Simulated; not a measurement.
# C3H3NO: single points with varied inputs

How do the results and run time of C3H3NO respond when the settings are drawn wide?

Method: the settings change from run to run; program: unnamed code, Gaussian basis.

## 1. The geometry

The geometry comes from an earlier relaxation with PBE0-D4 in a triple-zeta def2 set; it is a stationary point, not always the lowest conformer.

8 atoms, charge 0, spin multiplicity 1.

Atoms are counted from 1 here; the program's logs count them from 0.

Bond lengths: O1–C2 1.304 Å, O1–H6 0.967 Å, C2–C3 1.343 Å, C2–N5 1.513 Å, C3–C4 1.506 Å, C3–H7 1.075 Å, C4–N5 1.291 Å, C4–H8 1.089 Å. Angles: C2–O1–H6 107.9°, O1–C2–C3 139.3°, O1–C2–N5 124.1°, C3–C2–N5 96.7°, C2–C3–C4 81.3°, C2–C3–H7 138.9°, C4–C3–H7 139.8°, C3–C4–N5 99.3°, C3–C4–H8 134.6°, N5–C4–H8 126.1°, C2–N5–C4 82.7°.

## 2. revPBE/def2-SVP

This run has unrestricted orbitals, atoms shaken by 0.08 Å, a grid of angular degree 23.

The input, in.yaml:

```yaml
crystal:
  periodic: [false, false, false]
  atoms:
    - {symbol: O, position_ang: [-0.133207, 1.883818, -0.132851]}
    - {symbol: C, position_ang: [-0.017709, 0.642917, 0.011521]}
    - {symbol: C, position_ang: [0.985717, -0.424904, -0.195221]}
    - {symbol: C, position_ang: [-0.442903, -1.233580, 0.040369]}
    - {symbol: N, position_ang: [-1.087036, -0.258167, 0.221458]}
    - {symbol: H, position_ang: [-1.103983, 2.047071, 0.071897]}
    - {symbol: H, position_ang: [2.064869, -0.492115, -0.392802]}
    - {symbol: H, position_ang: [-0.372709, -2.391395, 0.327180]}
basis:
  gaussian: {orbitals: def2-SVP, final_grid: {core_spheres: 8, valence_spheres: 7, degree: 23}}
magnetization: {spin_polarized: true, initial_magnetization: 0}
hamiltonian: {xc: {name: revPBE}}
output: {forces: true}
```

Command:

```sh
$ dft run in.yaml --threads 2 --pin off --events-out ev --progress --plain --max-ram 4352MiB
```

Log, shortened:

```text
Functional definition: revPBE
  name "revPBE"
  cite "Zhang & Yang, Phys. Rev. Lett. 80, 890 (1998) doi:10.1103/PhysRevLett.80.890"
  cite "Perdew, Burke & Ernzerhof, Phys. Rev. Lett. 77, 3865 (1996) doi:10.1103/PhysRevLett.77.3865"
[...]
963 factors; their error is unknown
[...]
mean field -6684.73591572 eV, -245.6595138259 hartree, gradient 6.2e-6 eV, S^2 0.000000; 3 other end points of the search recorded, 0 dependent functions left out
[...]
reference -6684.73595901 eV, -245.6595154169 hartree; 18, 18 occupied and 67, 67 virtual orbitals, 963 factors
Total energy: -6684.73595901 eV, -245.6595154169 hartree
Atom 0 at    -0.133207     1.883818    -0.132851 Å, force    -1.851909     4.063539     0.262658 eV/Å
Atom 1 at    -0.017709     0.642917     0.011521 Å, force     6.074572    -6.183279    -1.634821 eV/Å
Atom 2 at     0.985717    -0.424904    -0.195221 Å, force    -3.178522     2.799199     0.583012 eV/Å
Atom 3 at    -0.442903    -1.233580     0.040369 Å, force     8.686944    -8.274556    -0.147467 eV/Å
Atom 4 at    -1.087036    -0.258167     0.221458 Å, force    -8.956800     5.400329     2.047424 eV/Å
Atom 5 at    -1.103983     2.047071     0.071897 Å, force     0.839549     0.391251    -0.233874 eV/Å
Atom 6 at     2.064869    -0.492115    -0.392802 Å, force    -0.088391    -0.100127    -0.038451 eV/Å
Atom 7 at    -0.372709    -2.391395     0.327180 Å, force    -1.525442     1.903644    -0.838480 eV/Å
Dipole moment:    -0.190218     0.096872     0.032579 e Å
```

It took 2 s on 2 threads of Arm Neoverse V1, shared host.

Largest force 11.998 eV/Å, dipole 1.04 D, ⟨S²⟩ 0.000.

## 3. SPW92/def2-SVP

Options: charge +1, multiplicity 2, high accuracy.

The input, in.yaml:

```yaml
crystal:
  periodic: [false, false, false]
  atoms:
    - {symbol: O, position_ang: [-0.096658, 1.893727, -0.126192]}
    - {symbol: C, position_ang: [0.010444, 0.596365, -0.050573]}
    - {symbol: C, position_ang: [0.956525, -0.352689, -0.132231]}
    - {symbol: C, position_ang: [-0.234712, -1.239266, 0.120567]}
    - {symbol: N, position_ang: [-1.153554, -0.336566, 0.200706]}
    - {symbol: H, position_ang: [-1.026415, 2.123438, 0.004083]}
    - {symbol: H, position_ang: [2.016919, -0.428497, -0.293766]}
    - {symbol: H, position_ang: [-0.380349, -2.313714, 0.221608]}
basis:
  gaussian: {orbitals: def2-SVP}
total_charge: 1
magnetization: {spin_polarized: true, initial_magnetization: 1}
hamiltonian: {xc: {name: SPW92}}
accuracy: high
output: {forces: true}
```

Same command.

Log, shortened:

```text
Functional definition: SPW92
  name "SPW92"
  cite "Dirac, Proc. Camb. Phil. Soc. 26, 376 (1930) doi:10.1017/S0305004100016108"
  cite "Slater, Phys. Rev. 81, 385 (1951) doi:10.1103/PhysRev.81.385"
  cite "Perdew & Wang, Phys. Rev. B 45, 13244 (1992) doi:10.1103/PhysRevB.45.13244"
[...]
2025 factors; integrals over basis functions are off by at most 3.4e-9 eV
[...]
mean field -6624.43392971 eV, -243.4434567144 hartree, gradient 2.1e-8 eV, S^2 0.753734; 1 other end points of the search recorded, 0 dependent functions left out
[...]
reference -6624.43393229 eV, -243.4434568091 hartree; 18, 17 occupied and 67, 68 virtual orbitals, 2025 factors
Total energy: -6624.43393229 eV, -243.4434568091 hartree
Atom 0 at    -0.096658     1.893727    -0.126192 Å, force     1.727559    -2.880947    -0.068179 eV/Å
Atom 1 at     0.010444     0.596365    -0.050573 Å, force    -4.619263     4.344247     0.420588 eV/Å
Atom 2 at     0.956525    -0.352689    -0.132231 Å, force     0.220178    -3.079368     0.188724 eV/Å
Atom 3 at    -0.234712    -1.239266     0.120567 Å, force     2.556199    -0.889218    -0.340960 eV/Å
Atom 4 at    -1.153554    -0.336566     0.200706 Å, force     0.386394     2.767561    -0.261895 eV/Å
Atom 5 at    -1.026415     2.123438     0.004083 Å, force    -1.307779     0.613972     0.163064 eV/Å
Atom 6 at     2.016919    -0.428497    -0.293766 Å, force     1.047632    -0.065491    -0.161891 eV/Å
Atom 7 at    -0.380349    -2.313714     0.221608 Å, force    -0.010919    -0.810756     0.060549 eV/Å
Dipole moment:     0.228783    -0.152176    -0.025140 e Å
```

It took 3.6 s on 2 threads of Arm Neoverse V1, shared host.

Largest force 6.355 eV/Å, ⟨S²⟩ 0.754.

## 4. CAM-B3LYP/6-31G

Set apart from the defaults: multiplicity 3, D3(BJ) dispersion, relativity set to none.

Changes to in.yaml since step 3:

```diff
@@ -12,7 +12,5 @@
 basis:
-  gaussian: {orbitals: def2-SVP}
-total_charge: 1
-magnetization: {spin_polarized: true, initial_magnetization: 1}
-hamiltonian: {xc: {name: SPW92}}
-accuracy: high
+  gaussian: {orbitals: 6-31G}
+magnetization: {spin_polarized: true, initial_magnetization: 2}
+hamiltonian: {xc: {name: CAM-B3LYP}, dispersion: d3bj, pseudopotentials: {relativity: none}}
 output: {forces: true}
```

Launched as before.

Log, shortened:

```text
Functional definition: CAM-B3LYP
  name "CAM-B3LYP"
  cite "Yanai, Tew & Handy, Chem. Phys. Lett. 393, 51 (2004) doi:10.1016/j.cplett.2004.06.011"
  cite "Iikura, Tsuneda, Yanai & Hirao, J. Chem. Phys. 115, 3540 (2001) doi:10.1063/1.1383587"
  cite "Becke, Phys. Rev. A 38, 3098 (1988) doi:10.1103/PhysRevA.38.3098"
  cite "Lee, Yang & Parr, Phys. Rev. B 37, 785 (1988) doi:10.1103/PhysRevB.37.785"
  cite "Vosko, Wilk & Nusair, Can. J. Phys. 58, 1200 (1980) doi:10.1139/p80-159"
[...]
  # Exact exchange under (alpha + beta erf(omega r))/r, Becke's under what is left of 1/r.
[...]
684 factors; integrals over basis functions are off by at most 2.5e-4 eV
249 factors; integrals over basis functions are off by at most 6.6e-6 eV
[...]
mean field -6685.27921344 eV, -245.6794796488 hartree, gradient 8.1e-5 eV, S^2 2.004287; 0 other end points of the search recorded, 0 dependent functions left out
[...]
reference -6685.27929693 eV, -245.6794827171 hartree; 19, 17 occupied and 32, 34 virtual orbitals, 684 factors
Total energy: -6685.37761319 eV, -245.6830957732 hartree
Atom 0 at    -0.096658     1.893727    -0.126192 Å, force     0.483527     2.020798    -0.221905 eV/Å
Atom 1 at     0.010444     0.596365    -0.050573 Å, force    -6.043958     1.509221     0.845884 eV/Å
Atom 2 at     0.956525    -0.352689    -0.132231 Å, force     0.540315    -4.727969     0.258856 eV/Å
Atom 3 at    -0.234712    -1.239266     0.120567 Å, force     5.821730    -6.179658    -0.476485 eV/Å
Atom 4 at    -1.153554    -0.336566     0.200706 Å, force    -0.649030     6.474676    -0.363481 eV/Å
Atom 5 at    -1.026415     2.123438     0.004083 Å, force    -0.413893     0.543698     0.026731 eV/Å
Atom 6 at     2.016919    -0.428497    -0.293766 Å, force     0.016320     0.036245    -0.006425 eV/Å
Atom 7 at    -0.380349    -2.313714     0.221608 Å, force     0.244989     0.322989    -0.063175 eV/Å
Dipole moment:     0.243089     0.059353    -0.042610 e Å
```

It took 2.3 s on 2 threads of Arm Neoverse V1, shared host.

Largest force 8.503 eV/Å, dipole 1.22 D, ⟨S²⟩ 2.004.

## 5. CAM-B3LYP/cc-pVDZ

Options: unrestricted orbitals, density fitting with cc-pVTZ-jkfit, D3(BJ) with three-body dispersion.

Changes to in.yaml since step 4:

```diff
@@ -12,5 +12,4 @@
 basis:
-  gaussian: {orbitals: 6-31G}
-magnetization: {spin_polarized: true, initial_magnetization: 2}
-hamiltonian: {xc: {name: CAM-B3LYP}, dispersion: d3bj, pseudopotentials: {relativity: none}}
-output: {forces: true}
+  gaussian: {orbitals: cc-pVDZ, fitting: {mean_field: cc-pVTZ-jkfit}}
+magnetization: {spin_polarized: true, initial_magnetization: 0}
+hamiltonian: {xc: {name: CAM-B3LYP}, dispersion: d3bjatm}
```

The command is unchanged.

Log, shortened:

```text
Functional definition: CAM-B3LYP
  name "CAM-B3LYP"
  cite "Yanai, Tew & Handy, Chem. Phys. Lett. 393, 51 (2004) doi:10.1016/j.cplett.2004.06.011"
  cite "Iikura, Tsuneda, Yanai & Hirao, J. Chem. Phys. 115, 3540 (2001) doi:10.1063/1.1383587"
  cite "Becke, Phys. Rev. A 38, 3098 (1988) doi:10.1103/PhysRevA.38.3098"
  cite "Lee, Yang & Parr, Phys. Rev. B 37, 785 (1988) doi:10.1103/PhysRevB.37.785"
  cite "Vosko, Wilk & Nusair, Can. J. Phys. 58, 1200 (1980) doi:10.1139/p80-159"
[...]
  # Exact exchange under (alpha + beta erf(omega r))/r, Becke's under what is left of 1/r.
[...]
485 factors; integrals over basis functions are off by at most 9.1e-2 eV
485 factors; integrals over basis functions are off by at most 3.6e-7 eV
[...]
mean field -6690.22901470 eV, -245.8613814902 hartree, gradient 1.2e-5 eV, S^2 0.000000; 1 other end points of the search recorded, 0 dependent functions left out
reference -6690.22910432 eV, -245.8613847835 hartree; 18, 18 occupied and 67, 67 virtual orbitals, 485 factors
Total energy: -6690.32738569 eV, -245.8649965573 hartree
```

Wall time 2.7 s (2 threads of Arm Neoverse V1, shared host).

⟨S²⟩ 0.000.

## 6. wPBEh/def2-mTZVP

Set apart from the defaults: high accuracy.

Changes to in.yaml since step 5:

```diff
@@ -12,4 +12,5 @@
 basis:
-  gaussian: {orbitals: cc-pVDZ, fitting: {mean_field: cc-pVTZ-jkfit}}
-magnetization: {spin_polarized: true, initial_magnetization: 0}
-hamiltonian: {xc: {name: CAM-B3LYP}, dispersion: d3bjatm}
+  gaussian: {orbitals: def2-mTZVP}
+hamiltonian: {xc: {name: wPBEh}}
+accuracy: high
+output: {forces: true}
```

Same command.

Log, shortened:

```text
Functional definition: wPBEh
  name "wPBEh"
  cite "Heyd, Scuseria & Ernzerhof, J. Chem. Phys. 118, 8207 (2003) doi:10.1063/1.1564060"
  cite "Krukau, Vydrov, Izmaylov & Scuseria, J. Chem. Phys. 125, 224106 (2006) doi:10.1063/1.2404663"
  cite "Heyd & Scuseria, J. Chem. Phys. 120, 7274 (2004) doi:10.1063/1.1668634"
  cite "Ernzerhof & Perdew, J. Chem. Phys. 109, 3313 (1998) doi:10.1063/1.476928"
  cite "Perdew, Burke & Ernzerhof, Phys. Rev. Lett. 77, 3865 (1996) doi:10.1103/PhysRevLett.77.3865"
  parent pbe
[...]
2233 factors; integrals over basis functions are off by at most 3.7e-9 eV
105 factors; integrals over basis functions are off by at most 2.5e-9 eV
[...]
mean field -6688.16753937 eV, -245.7856236691 hartree, gradient 1.0e-8 eV, S^2 0.000000; 0 other end points of the search recorded, 0 dependent functions left out
[...]
reference -6688.16754257 eV, -245.7856237866 hartree; 18, 18 occupied and 91, 91 virtual orbitals, 2233 factors
Total energy: -6688.16754257 eV, -245.7856237866 hartree
Atom 0 at    -0.096658     1.893727    -0.126192 Å, force     0.072883     0.144329    -0.022317 eV/Å
Atom 1 at     0.010444     0.596365    -0.050573 Å, force     0.159449    -0.119578    -0.016920 eV/Å
Atom 2 at     0.956525    -0.352689    -0.132231 Å, force    -0.068866     0.023997     0.010138 eV/Å
Atom 3 at    -0.234712    -1.239266     0.120567 Å, force     0.059907    -0.100374    -0.002464 eV/Å
Atom 4 at    -1.153554    -0.336566     0.200706 Å, force    -0.129253    -0.006755     0.021471 eV/Å
Atom 5 at    -1.026415     2.123438     0.004083 Å, force    -0.117559     0.059361     0.014405 eV/Å
Atom 6 at     2.016919    -0.428497    -0.293766 Å, force     0.019692    -0.007769    -0.002775 eV/Å
Atom 7 at    -0.380349    -2.313714     0.221608 Å, force     0.003746     0.006789    -0.001538 eV/Å
Dipole moment:     0.084959     0.024300    -0.014816 e Å
```

It took 7 s on 2 threads of Arm Neoverse V1, shared host; peak memory 0.4 GiB.

Largest force 0.200 eV/Å, dipole 0.43 D.

## 7. wB97X/cc-pVTZ

This run has unrestricted orbitals, a grid of angular degree 47, high accuracy.

Changes to in.yaml since step 6:

```diff
@@ -12,4 +12,5 @@
 basis:
-  gaussian: {orbitals: def2-mTZVP}
-hamiltonian: {xc: {name: wPBEh}}
+  gaussian: {orbitals: cc-pVTZ, final_grid: {core_spheres: 20, valence_spheres: 16, degree: 47}}
+magnetization: {spin_polarized: true, initial_magnetization: 0}
+hamiltonian: {xc: {name: wB97X}}
 accuracy: high
```

Same command.

Log, shortened:

```text
Functional definition: wB97X
  name "wB97X"
  cite "Chai & Head-Gordon, J. Chem. Phys. 128, 084106 (2008) doi:10.1063/1.2834918"
  cite "Becke, J. Chem. Phys. 107, 8554 (1997) doi:10.1063/1.475007"
[...]
  # The coefficients of nought are those of the uniform gas.
[...]
      + exact_x_lr(omega)
[...]
      + integral(e_c_pw_opposite_spin*poly(b97_u_opposite, 1, cos1, cos2, cos3, cos4))
3407 factors; integrals over basis functions are off by at most 3.6e-9 eV
373 factors; integrals over basis functions are off by at most 1.8e-9 eV
[...]
mean field -6693.65459087 eV, -245.9872690925 hartree, gradient 6.7e-8 eV, S^2 0.000000; 1 other end points of the search recorded, 0 dependent functions left out
[...]
reference -6693.65458813 eV, -245.9872689919 hartree; 18, 18 occupied and 174, 174 virtual orbitals, 3407 factors
Total energy: -6693.65458813 eV, -245.9872689919 hartree
Atom 0 at    -0.096658     1.893727    -0.126192 Å, force    -0.172413     0.241288     0.009396 eV/Å
Atom 1 at     0.010444     0.596365    -0.050573 Å, force     0.153585    -0.335444    -0.000475 eV/Å
Atom 2 at     0.956525    -0.352689    -0.132231 Å, force    -0.072576     0.207015    -0.002223 eV/Å
Atom 3 at    -0.234712    -1.239266     0.120567 Å, force    -0.178410    -0.096014     0.034902 eV/Å
Atom 4 at    -1.153554    -0.336566     0.200706 Å, force     0.213642    -0.069928    -0.028179 eV/Å
Atom 5 at    -1.026415     2.123438     0.004083 Å, force     0.135080    -0.024953    -0.019416 eV/Å
Atom 6 at     2.016919    -0.428497    -0.293766 Å, force    -0.075787    -0.001633     0.011745 eV/Å
Atom 7 at    -0.380349    -2.313714     0.221608 Å, force    -0.003121     0.079669    -0.005749 eV/Å
Dipole moment:     0.076592     0.022496    -0.013377 e Å
```

It took 30 s on 2 threads of Arm Neoverse V1, shared host; peak memory 1.2 GiB.

Largest force 0.369 eV/Å, dipole 0.39 D, ⟨S²⟩ 0.000.

## 8. wB97/aug-cc-pVTZ

Options: coordinates scaled by 1.25, a grid of angular degree 23.

The input, in.yaml:

```yaml
crystal:
  periodic: [false, false, false]
  atoms:
    - {symbol: O, position_ang: [-0.120823, 2.367159, -0.157740]}
    - {symbol: C, position_ang: [0.013055, 0.745456, -0.063216]}
    - {symbol: C, position_ang: [1.195656, -0.440861, -0.165289]}
    - {symbol: C, position_ang: [-0.293390, -1.549082, 0.150708]}
    - {symbol: N, position_ang: [-1.441943, -0.420708, 0.250882]}
    - {symbol: H, position_ang: [-1.283019, 2.654298, 0.005104]}
    - {symbol: H, position_ang: [2.521149, -0.535621, -0.367208]}
    - {symbol: H, position_ang: [-0.475436, -2.892142, 0.277010]}
basis:
  gaussian: {orbitals: aug-cc-pVTZ, final_grid: {core_spheres: 8, valence_spheres: 7, degree: 23}}
hamiltonian: {xc: {name: wB97}}
```

The command is unchanged.

Log, shortened:

```text
Functional definition: wB97
  name "wB97"
  cite "Chai & Head-Gordon, J. Chem. Phys. 128, 084106 (2008) doi:10.1063/1.2834918"
  cite "Becke, J. Chem. Phys. 107, 8554 (1997) doi:10.1063/1.475007"
[...]
  # The coefficients of nought are those of the uniform gas.
[...]
      + integral(e_c_pw_opposite_spin*poly(b97_u_opposite, 1, cos1, cos2, cos3, cos4))
1207 factors; their error is unknown
609 factors; integrals over basis functions are off by at most 4.0e-5 eV
[...]
mean field -6683.84835540 eV, -245.6268965858 hartree, gradient 4.4e-5 eV, S^2 0.000000; 0 other end points of the search recorded, 0 dependent functions left out
reference -6683.84833884 eV, -245.6268959773 hartree; 18, 18 occupied and 281, 281 virtual orbitals, 1207 factors
Total energy: -6683.84833884 eV, -245.6268959773 hartree
```

It took 5.5 s on 2 threads of Arm Neoverse V1, shared host; peak memory 0.66 GiB.

## 9. BLYP/aug-cc-pVDZ

Options: the search for lower states set to light.

The input, in.yaml:

```yaml
crystal:
  periodic: [false, false, false]
  atoms:
    - {symbol: O, position_ang: [-0.096658, 1.893727, -0.126192]}
    - {symbol: C, position_ang: [0.010444, 0.596365, -0.050573]}
    - {symbol: C, position_ang: [0.956525, -0.352689, -0.132231]}
    - {symbol: C, position_ang: [-0.234712, -1.239266, 0.120567]}
    - {symbol: N, position_ang: [-1.153554, -0.336566, 0.200706]}
    - {symbol: H, position_ang: [-1.026415, 2.123438, 0.004083]}
    - {symbol: H, position_ang: [2.016919, -0.428497, -0.293766]}
    - {symbol: H, position_ang: [-0.380349, -2.313714, 0.221608]}
basis:
  gaussian: {orbitals: aug-cc-pVDZ}
hamiltonian: {xc: {name: BLYP}}
scf: {lower_state_search: light}
output: {forces: true}
```

Same command.

Log, shortened:

```text
Functional definition: BLYP
  name "BLYP"
  cite "Becke, Phys. Rev. A 38, 3098 (1988) doi:10.1103/PhysRevA.38.3098"
  cite "Lee, Yang & Parr, Phys. Rev. B 37, 785 (1988) doi:10.1103/PhysRevB.37.785"
[...]
1269 factors; their error is unknown
[...]
mean field -6692.16664904 eV, -245.9325882388 hartree, gradient 2.2e-5 eV, S^2 0.000000; 0 other end points of the search recorded, 0 dependent functions left out
[...]
reference -6692.16704386 eV, -245.9326027482 hartree; 18, 18 occupied and 124, 124 virtual orbitals, 1269 factors
Total energy: -6692.16704386 eV, -245.9326027482 hartree
Atom 0 at    -0.096658     1.893727    -0.126192 Å, force     0.503347     1.180493    -0.164107 eV/Å
Atom 1 at     0.010444     0.596365    -0.050573 Å, force     0.028163     0.336192    -0.029500 eV/Å
Atom 2 at     0.956525    -0.352689    -0.132231 Å, force     0.864224    -0.441669    -0.104933 eV/Å
Atom 3 at    -0.234712    -1.239266     0.120567 Å, force     0.553552    -1.278532     0.004380 eV/Å
Atom 4 at    -1.153554    -0.336566     0.200706 Å, force    -1.742555     0.480980     0.241398 eV/Å
Atom 5 at    -1.026415     2.123438     0.004083 Å, force    -0.655414     0.230686     0.087041 eV/Å
Atom 6 at     2.016919    -0.428497    -0.293766 Å, force     0.503079    -0.035230    -0.076807 eV/Å
Atom 7 at    -0.380349    -2.313714     0.221608 Å, force    -0.054394    -0.472922     0.042528 eV/Å
Dipole moment:     0.100679     0.046205    -0.018902 e Å
```

It took 2.8 s on 2 threads of Arm Neoverse V1, shared host.

Largest force 1.824 eV/Å, dipole 0.54 D.

## 10. LC-wPBE/x2c-TZVPPall

This run has charge +1, multiplicity 2, high accuracy.

Changes to in.yaml since step 9:

```diff
@@ -12,5 +12,6 @@
 basis:
-  gaussian: {orbitals: aug-cc-pVDZ}
-hamiltonian: {xc: {name: BLYP}}
-scf: {lower_state_search: light}
-output: {forces: true}
+  gaussian: {orbitals: x2c-TZVPPall}
+total_charge: 1
+magnetization: {spin_polarized: true, initial_magnetization: 1}
+hamiltonian: {xc: {name: LC-wPBE}}
+accuracy: high
```

Same command.

Log, shortened:

```text
Functional definition: LC-wPBE
  name "LC-wPBE"
  cite "Vydrov & Scuseria, J. Chem. Phys. 125, 234109 (2006) doi:10.1063/1.2409292"
  cite "Heyd & Scuseria, J. Chem. Phys. 120, 7274 (2004) doi:10.1063/1.1668634"
  cite "Ernzerhof & Perdew, J. Chem. Phys. 109, 3313 (1998) doi:10.1063/1.476928"
  cite "Perdew, Burke & Ernzerhof, Phys. Rev. Lett. 77, 3865 (1996) doi:10.1103/PhysRevLett.77.3865"
  parent pbe
[...]
3442 factors; integrals over basis functions are off by at most 5.5e-9 eV
591 factors; integrals over basis functions are off by at most 2.1e-9 eV
[...]
mean field -6686.49833013 eV, -245.7242813608 hartree, gradient 5.6e-8 eV, S^2 0.776583; 0 other end points of the search recorded, 0 dependent functions left out
reference -6686.49833013 eV, -245.7242813608 hartree; 18, 17 occupied and 179, 180 virtual orbitals, 3442 factors
Total energy: -6686.49833013 eV, -245.7242813608 hartree
Relativity: scalar
```

Wall time 21 s (2 threads of Arm Neoverse V1, shared host); peak memory 1.2 GiB.

⟨S²⟩ 0.777.

## 11. The runs in one table

| level | charge | multiplicity | geometry | functions | energy (eV) | time |
| --- | --- | --- | --- | --- | --- | --- |
| revPBE/def2-SVP | 0 | 1 | shaken | 85 | -6684.736 | 2 s |
| SPW92/def2-SVP | 1 | 2 | relaxed | 85 | -6624.434 | 3.6 s |
| CAM-B3LYP/6-31G | 0 | 3 | relaxed | 51 | -6685.378 | 2.3 s |
| CAM-B3LYP/cc-pVDZ | 0 | 1 | relaxed | 85 | -6690.327 | 2.7 s |
| wPBEh/def2-mTZVP | 0 | 1 | relaxed | 109 | -6688.168 | 7 s |
| wB97X/cc-pVTZ | 0 | 1 | relaxed | 192 | -6693.655 | 30 s |
| wB97/aug-cc-pVTZ | 0 | 1 | scaled | 299 | -6683.848 | 5.5 s |
| BLYP/aug-cc-pVDZ | 0 | 1 | relaxed | 142 | -6692.167 | 2.8 s |
| LC-wPBE/x2c-TZVPPall | 1 | 2 | relaxed | 197 | -6686.498 | 21 s |

## 12. Summary of results

```
                                         quantity                 value
                                             runs                     9
                                         quickest  revPBE/def2-SVP, 2 s
                                          slowest   wB97X/cc-pVTZ, 30 s
spread of total energies, same state and geometry                5.5 eV
                  dipole, same state and geometry        0.39 to 0.54 D
```

What this shows: wB97X/cc-pVTZ took 15 times as long as revPBE/def2-SVP. The jobs differ in tasks and options as well as level. Total energies at one charge and spin differ by 5 eV between levels, so only differences within one level mean anything. At the PBE0-D4/def2-TZVP geometry and in the same state, runs without warnings or point charges leave forces up to 1.82 eV/Å (BLYP/aug-cc-pVDZ), against 12.0 eV/Å where the atoms were moved. At that geometry and state the dipole changes by 39 % between the lowest and highest value.
